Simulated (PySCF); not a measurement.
**HNO (SMILES N=O) at r2SCAN/def2-TZVPPD**

What is the energy change on altering one bond length of HNO at r2SCAN/def2-TZVPPD? 

The results are computed with PySCF 2.14.0.

2 further runs of the same task are left out: 2 set aside as unsound or not needed.

**The experiment to reproduce.**

From NIST CCCBDB, for the gas: dipole moment 1.67 D.

The runs below are set against these values where they give the same quantity.

## (1) The molecule

The species is HNO (3 atoms), meant as a singlet with charge 0. As SMILES, `N=O`. The shape is that of a PBE0-D4/def2-TZVP optimisation.

Bond lengths: N1–O2 1.190 Å, N1–H3 1.063 Å. Angles: O2–N1–H3 108.9°.

## (2) A single-point energy at r2SCAN/def2-TZVPPD

Input file calc.py:

```python
from pyscf import gto, dft

molecule = gto.M(
    atom='''
N   -0.283700   0.312790  -0.117160
O    0.755300   0.397200   0.456500
H   -0.471600  -0.709980  -0.339350
''',
    basis='def2-tzvppd',
    charge=0,
    spin=0,
    max_memory=1860,
    verbose=3,
)

mf = dft.RKS(molecule)
mf.xc = 'r2scan'
mf.conv_tol = 1e-10
mf.grids.level = 5
mf.kernel()
if not mf.converged:
    mf = mf.newton().run(mf.mo_coeff, mf.mo_occ)

e_tot = mf.e_tot
print('Final energy', e_tot)
```

Command:

```sh
$ OMP_NUM_THREADS=1 python calc.py
```

The program printed:

```text
converged SCF energy = -130.460947764183
Final energy -130.46094776418337
```

Wall time 14 s (1 thread of Arm Neoverse V1, shared host); peak memory 0.51 GiB.

## (3) The distorted shape, same level

Input file input.xyz:

```xyz
3

N     -0.227324     0.619652    -0.050496
O      0.811676     0.704062     0.523164
H     -0.471600    -0.709980    -0.339350
```

Input file run.py:

```python
from pyscf import gto, dft

system = gto.M(
    atom='input.xyz',
    charge=0,
    basis='def2-tzvppd',
    verbose=4,
    spin=0,
    max_memory=1860,
)

ks = dft.RKS(system)
ks.xc = 'r2scan'
ks.grids.level = 5
ks.conv_tol = 1e-10
ks.kernel()
if not ks.converged:
    ks = ks.newton().run(ks.mo_coeff, ks.mo_occ)

etot = ks.e_tot
print(f'total energy: {etot:.8f} hartree')
```

Command:

```sh
$ OMP_NUM_THREADS=1 python run.py
```

The program printed:

```text
PySCF version 2.14.0

[INPUT] num. atoms = 3
[INPUT] num. electrons = 16
[INPUT] charge = 0
[INPUT] spin (= nelec alpha-beta = 2S) = 0
[INPUT] symmetry False subgroup None
[INPUT] Mole.unit = angstrom
[INPUT] Symbol           X                Y                Z      unit          X                Y                Z       unit  Magmom
[INPUT]  1 N     -0.227324000000   0.619652000000  -0.050496000000 AA   -0.429580101541   1.170972572539  -0.095423610386 Bohr   0.0
[INPUT]  2 O      0.811676000000   0.704062000000   0.523164000000 AA    1.533845341882   1.330484354714   0.988636678232 Bohr   0.0
[INPUT]  3 H     -0.471600000000  -0.709980000000  -0.339350000000 AA   -0.891194840345  -1.341667753919  -0.641278560371 Bohr   0.0

nuclear repulsion = 29.6057117814845
number of shells = 34
number of NR pGTOs = 126
number of NR cGTOs = 94
basis = def2-tzvppd
ecp = {}

[... 56 lines left out ...]
converged SCF energy = -130.438062322677
total energy: -130.43806232 hartree
```

Wall time 15 s (1 thread of Arm Neoverse V1, shared host); peak memory 0.51 GiB.

## (4) Outcome

At r2SCAN/def2-TZVPPD:

| quantity | value |
| --- | --- |
| first shape: total energy | -130.46095 Eh |
| first shape: dipole moment | 1.54 D |
| first shape: HOMO energy | -5.73 eV |
| first shape: LUMO energy | -4.05 eV |
| first shape: HOMO–LUMO gap | 1.68 eV |
| distorted shape: total energy | -130.43806 Eh |
| distorted shape: dipole moment | 0.58 D |
| distorted shape: HOMO energy | -6.07 eV |
| distorted shape: LUMO energy | -4.30 eV |
| distorted shape: HOMO–LUMO gap | 1.77 eV |
| energy change with the N1–H3 bond stretched from 1.063 to 1.382 Å | 0.623 eV |

In words: With the N1–H3 bond stretched from 1.063 to 1.382 Å the energy rises by 0.62 eV (60.1 kJ/mol). The first shape isn't relaxed at this level, so the change isn't measured from a minimum. Experiment gives 1.67 D for the dipole moment (NIST CCCBDB), so the computed value is 0.13 D (8 %) too low.
